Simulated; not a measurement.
**PtS (P4₂/mmc, No. 131)**

Method: PBE0 (PAW).

Numerical settings: plane-wave cutoff 460 eV, 8×8×4 k mesh (along the axes of the cell as run), Fermi–Dirac smearing 0.01 eV, scalar-relativistic PAW data made under PBE.

Cell (relaxed with PBEsol):

Space group P4₂/mmc (No. 131); a = b = 3.4752 Å, c = 6.0668 Å, α = β = γ = 90.00°

```tsv
atom	site	symmetry	x	y	z
Pt	2c	mmm.	0.0000	0.5000	0.0000
S	2e	-4m2	0.0000	0.0000	0.2500
```

* **band gap**: 2.35 eV (on the SCF k mesh)
* **smallest direct gap on the k points sampled**: 2.57 eV
* **direct gap at Γ**: 6.71 eV

Measured, for comparison: band gap 0.8 eV (room temperature, no zero-point or thermal correction; as tabulated in Setten et al. (2017), arXiv:1709.07349).

Note: cell and atoms aren't relaxed at this level (pressure 2.4 GPa).

Spin–orbit coupling is not included.

Static lattice: no zero-point or thermal effects.
